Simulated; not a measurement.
# PNH2+ (doublet): inputs that go wrong

3 inputs are run for PNH2+ (doublet) as typed; the log has to tell whether the result can be used and what must change.

Program: an electronic-structure code, Gaussian basis. Level of theory: the settings change from run to run. These are calculated values, not measurements.

25 further runs of the same task are left out: 1 for a mislabelled method, 8 that didn't finish, 16 set aside as unsound or not needed.

### 1 What is computed

The geometry is a PBE0/def2-TZVP stationary point (not a proven minimum) of the parent state, kept for this charge and spin.

4 atoms, charge 1, spin multiplicity 2.

Atoms are counted from 1 here; the program's logs count them from 0.

Bond lengths: N1–P2 1.682 Å, N1–H3 1.006 Å, N1–H4 1.006 Å. Angles: P2–N1–H3 122.7°, P2–N1–H4 122.7°, H3–N1–H4 114.7°.

### 2 Attempt 1

in.yaml

```yaml
crystal:
  periodic: [false, false, false]
  atoms:
    - {symbol: N, position_ang: [0.000000, 0.000000, 2.050646]}
    - {symbol: P, position_ang: [0.000000, 0.000000, -1.127569]}
    - {symbol: H, position_ang: [0.000000, 1.601016, 3.076698]}
    - {symbol: H, position_ang: [0.000000, -1.601016, 3.076698]}
basis:
  gaussian: {orbitals: STO-3G}
total_charge: 1
magnetization: {spin_polarized: true, initial_magnetization: 1}
hamiltonian: {xc: hf}
scf: {lower_state_search: off}
output: {orbitals: {seedname: orbitals}}
```

Started as:

```console
dft run in.yaml --threads 1 --pin off --events-out ev --progress --plain --max-ram 2393MiB
```

The program printed:

```text
Functional definition: HF
  name "HF"
  cite "Fock, Z. Phys. 61, 126 (1930) doi:10.1007/BF01340294"
  parent pbe
  exchange = exact_x
  correlation = 0
these checks for a lower state are left out or cut short: stability, starts, cluster_reference, orbital_swaps, neighbouring_geometries, increment
177 factors; integrals over basis functions are off by at most 2.1e-5 eV
mean field evaluation 1: about -10587.2578 eV, gradient 4.5e1 eV
mean field evaluation 2: about -10587.2986 eV, gradient 4.5e1 eV
mean field evaluation 4: about -10601.7931 eV, gradient 4.2e1 eV
mean field evaluation 8: about -10606.2224 eV, gradient 4.3e1 eV
mean field evaluation 16: about -10640.5677 eV, gradient 6.9e-2 eV
mean field evaluation 32: about -10644.6728 eV, gradient 5.1e-3 eV
mean field -10644.67357821 eV, -391.1845387803 hartree, gradient 4.0e-6 eV, S^2 3.438663; 0 other end points of the search recorded, 0 dependent functions left out
reference -10644.67357821 eV, -391.1845387803 hartree; 12, 11 occupied and 4, 5 virtual orbitals, 177 factors
Total energy: -10644.67357821 eV, -391.1845387803 hartree
Checks for a lower state left out: stability, starts, cluster_reference, orbital_swaps, neighbouring_geometries, increment
```

Run time: 0.09 s. Hardware: 1 thread of Intel Xeon 6975P-C, shared host.

What is wrong: The run converged, which proves nothing about the input. The coordinates are scaled by the bohr-ångström factor. The shortest distance is 1.90 Å, against 1.01 Å in the geometry of step 1. Its energy belongs to another geometry. Cure: restore the coordinates in ångström.

### 3 Attempt 2

in.yaml

```yaml
crystal:
  periodic: [false, false, false]
  atoms:
    - {symbol: N, position_ang: [0.000000, 0.000000, 1.085170]}
    - {symbol: P, position_ang: [0.000000, 0.000000, -0.596692]}
    - {symbol: H, position_ang: [0.000000, 0.847233, 1.628141]}
    - {symbol: H, position_ang: [0.000000, -0.847233, 1.628141]}
basis:
  gaussian: {orbitals: STO-3G, point_charges: [{charge: -1.00, position_ang: [4.620, 0.888, -0.816]}]}
total_charge: 1
magnetization: {spin_polarized: false, initial_magnetization: 1}
correlation: {active_space: {window: {electrons: 3, orbitals: 3}, states: [{multiplicity: 2, weights: [1, 1]}], root: 5}}
```

Launched as before.

The program printed:

```text
Error: the active space averages no state 5, counted from zero
```

It took 0.03 s on 1 thread of Intel Xeon 6975P-C, shared host.

Diagnosis: The run was refused. The root asked for lies beyond the states averaged. Fix: average more states or name a lower root.

### 4 Attempt 3

in.yaml

```yaml
crystal:
  periodic: [false, false, false]
  atoms:
    - {symbol: N, position_ang: [0.000000, 0.000000, 2.050646]}
    - {symbol: P, position_ang: [0.000000, 0.000000, -1.127569]}
    - {symbol: H, position_ang: [0.000000, 1.601016, 3.076698]}
    - {symbol: H, position_ang: [0.000000, -1.601016, 3.076698]}
basis:
  gaussian: {orbitals: cc-pVDZ}
total_charge: 1
magnetization: {spin_polarized: false, initial_magnetization: 1}
correlation: {method: bccd_t, electrons: all}
output: {forces: true}
```

The command is unchanged.

The program printed, cut to the lines that bear on the results:

```text
Functional definition: HF
  name "HF"
  cite "Fock, Z. Phys. 61, 126 (1930) doi:10.1007/BF01340294"
  parent pbe
[...]
418 factors; integrals over basis functions are off by at most 1.2e-3 eV
[...]
mean field -10762.89697906 eV, -395.5291686269 hartree, gradient 6.7e-6 eV, S^2 0.750000; 47 other end points of the search recorded, 0 dependent functions left out
[...]
determinant -10762.89697906 eV, -395.5291686269 hartree, with singles and doubles -10772.47506359 eV, -395.8811567411 hartree
determinant -10762.89028375 eV, -395.5289225787 hartree, with singles and doubles -10772.46225704 eV, -395.8806861089 hartree
determinant -10762.14109142 eV, -395.5013902683 hartree, with singles and doubles -10772.07602041 eV, -395.8664921748 hartree
determinant -10761.54255630 eV, -395.4793945086 hartree, with singles and doubles -10769.61727374 eV, -395.7761349011 hartree
[...]
unrestricted determinant -10768.75637572 eV, -395.7444974825 hartree, S^2 3.3814
reference -10762.89697906 eV, -395.5291686269 hartree; 12, 11 occupied and 30, 31 virtual orbitals, 418 factors
second order -7.55950130 eV of doubles, -0.09290659 eV of singles
cycle   1  -9.74901527 eV  change   -2.3e-2 eV  update   4.3e-2
[...]
cycle  69  -9.79982331 eV  change   -1.0e-9 eV  update   3.2e-9
perturbative correction -0.37524236 eV, -0.0137899025 hartree
WARN: in the space of 8 natural orbitals, full CI finds another state of this spin 1.374 eV below this run's state, or below the method's energy where it doesn't find this run's state
[...]
Total energy: -10773.07204474 eV, -395.9030953935 hartree
Atom 0 at     0.000000     0.000000     2.050646 Å, force    -0.000000     0.000000     1.503422 eV/Å
Atom 1 at     0.000000     0.000000    -1.127569 Å, force     0.000000     0.000000     0.816684 eV/Å
Atom 2 at     0.000000     1.601016     3.076698 Å, force     0.000000    -2.312532    -1.160053 eV/Å
Atom 3 at     0.000000    -1.601016     3.076698 Å, force     0.000000     2.312532    -1.160053 eV/Å
Dipole moment:     0.000000    -0.000000    -0.594634 e Å
```

Wall time 71 s (1 thread of Intel Xeon 6975P-C, shared host); peak memory 0.31 GiB.

**Diagnosis.** The run converged, which proves nothing about the input. The coordinates are scaled by the bohr-ångström factor. The shortest distance is 1.90 Å, against 1.01 Å in the geometry of step 1. Its energy belongs to another geometry. To mend it, restore the coordinates in ångström.

### 5 Summary

| attempt | level | ended | cause | time |
| --- | --- | --- | --- | --- |
| 1 | HF/STO-3G | converged | the coordinates are scaled by the bohr-ångström factor | 0.09 s |
| 2 | CASSCF(3,3)/STO-3G | refused | the root asked for lies beyond the states averaged | 0.03 s |
| 3 | BCCD(T) on ROHF/cc-pVDZ | converged | the coordinates are scaled by the bohr-ångström factor | 71 s |

2 converged, 1 refused. The input that converges on a wrong geometry or spin is the dangerous one: no error points at it, so geometry and ⟨S²⟩ have to be checked.
